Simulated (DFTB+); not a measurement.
DFTB+ input (SCC-DFTB): The folder sk holds the Slater-Koster set scc that CP2K ships.

```
Geometry = xyzFormat {
9

H      0.02052304     0.05589807     2.11750821
N      0.01077974     0.06690251     1.11378704
C      0.00317751     1.25279840     0.37969427
C      0.00382693    -1.08826299     0.34906554
C     -0.00941279     0.75716324    -0.93856272
C     -0.00908496    -0.67184965    -0.96432736
H      0.00842667    -2.07957621     0.78181971
H     -0.01825489     1.38383848    -1.82374512
H     -0.01719313    -1.32757185    -1.82731044
}
Hamiltonian = DFTB {
  SCC = Yes
  SCCTolerance = 1e-8
  MaxSCCIterations = 300
  Charge = -1
  SlaterKosterFiles = Type2FileNames {
    Prefix = "sk/"
    Separator = ""
    Suffix = ".spl"
    LowerCaseTypeName = Yes
  }
  MaxAngularMomentum {
    C = "p"
    H = "s"
    N = "p"
  }
  Filling = Fermi { Temperature [K] = 0 }
}
ParserOptions { ParserVersion = 14 }
```

Output:

```
|===============================================================================
|
|  DFTB+ development version
|
|  Copyright (C) 2006 - 2025  DFTB+ developers group
|
|===============================================================================
|
|  When publishing results obtained with DFTB+, please cite the following
|  reference:
|
|    Recent Developments in DFTB+, a Software Package for Efficient Atomistic
|    Quantum Mechanical Simulations, J. Phys. Chem. A 129, 5373−5390 (2025).
|    [https://doi.org/10.1021/acs.jpca.5c01146]
|
|  You should also cite additional publications crediting the parametrization
|  data you use. Please consult the documentation of the SK-files for the
|  references.
|
|===============================================================================

Reading input file 'dftb_in.hsd'
Parser version: 14

--------------------------------------------------------------------------------
Reading SK-files:
./sk/hh.spl
./sk/hn.spl
./sk/hc.spl
./sk/nn.spl
./sk/nc.spl
./sk/cc.spl
Done.

Processed input in HSD format written to 'dftb_pin.hsd'

Starting initialization...
--------------------------------------------------------------------------------
WARNING!
-> Dipole printed for a charged system : origin dependent quantity
Mode:                        Static calculation
Self consistent charges:     Yes
SCC-tolerance:                 0.100000E-07
Max. scc iterations:                    300
Shell resolved Hubbard:      No
Spin polarisation:           No
Nr. of up electrons:            13.000000
Nr. of down electrons:          13.000000
Periodic boundaries:         No
Electronic solver:           Relatively robust
Mixer:                       Broyden mixer
Mixing parameter:                  0.200000
Nr. of chrg. vec. in memory:            300
Max. SCC-cycles:                        300
Electronic temperature:              0.100000E-07 H      0.272114E-06 eV
Initial charges:             Set automatically (system chrg:  -0.100E+01)
Included shells:             H:  s
                             N:  s, p
                             C:  s, p
Extra options:
                             Mulliken analysis

--------------------------------------------------------------------------------

***  Geometry step: 0

 iSCC Total electronic   Diff electronic      SCC error
    1   -0.11067254E+02    0.00000000E+00    0.86069293E+00
    2   -0.11103292E+02   -0.11067254E+02    0.50835945E+00
    3   -0.11118359E+02   -0.36037843E-01    0.93176970E-01
    4   -0.11118728E+02   -0.15066899E-01    0.15372399E-01
    5   -0.11118736E+02   -0.36901586E-03    0.10176949E-01
    6   -0.11118740E+02   -0.77385378E-05    0.19187339E-02
    7   -0.11118741E+02   -0.46333157E-05    0.23583382E-03
    8   -0.11118741E+02   -0.19078494E-06    0.14944541E-03
    9   -0.11118741E+02   -0.69315416E-08    0.17032151E-04
   10   -0.11118741E+02   -0.14160459E-08    0.31550228E-05
   11   -0.11118741E+02   -0.21412205E-10    0.23699733E-05
   12   -0.11118741E+02   -0.10125234E-12    0.60076450E-07
   13   -0.11118741E+02   -0.19717561E-12    0.15829230E-07
>> Charges saved for restart in charges.bin
   14   -0.11118741E+02    0.00000000E+00    0.10169643E-11

Total Energy:                      -10.6827335305 H         -290.6920 eV
Extrapolated to 0K:                -10.6827335305 H         -290.6920 eV
Total Mermin free energy:          -10.6827335305 H         -290.6920 eV
Force related energy:              -10.6827335305 H         -290.6920 eV

 Fermi distribution function

Calculation with static geometry

********************************************************************************
 iSCC Total electronic   Diff electronic      SCC error
   14   -0.11118741E+02    0.00000000E+00    0.10169643E-11
********************************************************************************

 Total charge:    -1.00000000

 Atomic gross charges (e)
 Atom           Charge
    1       0.09357329
    2       0.01928299
    3      -0.59065625
    4      -0.17527678
    5      -0.13900295
    6      -0.17956869
    7       0.00042171
    8      -0.02263077
    9      -0.00614254

Nr. of electrons (up):     26.00000000
Atom populations (up)
 Atom       Population
    1       0.90642671
    2       4.98071701
    3       4.59065625
    4       4.17527678
    5       4.13900295
    6       4.17956869
    7       0.99957829
    8       1.02263077
    9       1.00614254

l-shell populations (up)
 Atom Sh.   l       Population
    1   1   0       0.90642671
    2   1   0       1.33837180
    2   2   1       3.64234522
    3   1   0       1.48682878
    3   2   1       3.10382747
    4   1   0       1.17800609
    4   2   1       2.99727069
    5   1   0       1.20053571
    5   2   1       2.93846724
    6   1   0       1.20195858
    6   2   1       2.97761011
    7   1   0       0.99957829
    8   1   0       1.02263077
    9   1   0       1.00614254

Orbital populations (up)
 Atom Sh.   l   m       Population  Label
    1   1   0   0       0.90642671  s
    2   1   0   0       1.33837180  s
    2   2   1  -1       1.08469623  p_y
    2   2   1   0       1.01386404  p_z
    2   2   1   1       1.54378495  p_x
    3   1   0   0       1.48682878  s
    3   2   1  -1       1.27040400  p_y
    3   2   1   0       0.93746053  p_z
    3   2   1   1       0.89596293  p_x
    4   1   0   0       1.17800609  s
    4   2   1  -1       0.83985719  p_y
    4   2   1   0       0.92232565  p_z
    4   2   1   1       1.23508785  p_x
    5   1   0   0       1.20053571  s
    5   2   1  -1       0.86472290  p_y
    5   2   1   0       0.91073557  p_z
    5   2   1   1       1.16300877  p_x
    6   1   0   0       1.20195858  s
    6   2   1  -1       0.93829731  p_y
    6   2   1   0       0.87728502  p_z
    6   2   1   1       1.16202778  p_x
    7   1   0   0       0.99957829  s
    8   1   0   0       1.02263077  s
    9   1   0   0       1.00614254  s

Fermi level:                         0.1674415235 H            4.5563 eV
Band energy:                        -3.8788439170 H         -105.5487 eV
TS:                                  0.0000000000 H            0.0000 eV
Band free energy (E-TS):            -3.8788439170 H         -105.5487 eV
Extrapolated E(0K):                 -3.8788439170 H         -105.5487 eV
Input / Output electrons (q):     26.0000000000     26.0000000000

Energy H0:                         -11.2830222146 H         -307.0267 eV
Energy SCC:                          0.1642816150 H            4.4703 eV
Total Electronic energy:           -11.1187405996 H         -302.5563 eV
Repulsive energy:                    0.4360070691 H           11.8644 eV
Total energy:                      -10.6827335305 H         -290.6920 eV
Extrapolated to 0:                 -10.6827335305 H         -290.6920 eV
Total Mermin free energy:          -10.6827335305 H         -290.6920 eV
Force related energy:              -10.6827335305 H         -290.6920 eV

Non-constrained calculation

SCC converged

Warning: dipole moment is not defined absolutely!
Dipole moment:    0.00574997   -1.04189994    0.54919263 au
Dipole moment:    0.01461496   -2.64824571    1.39590853 Debye
```

The dipole moment of an ion depends on the origin.
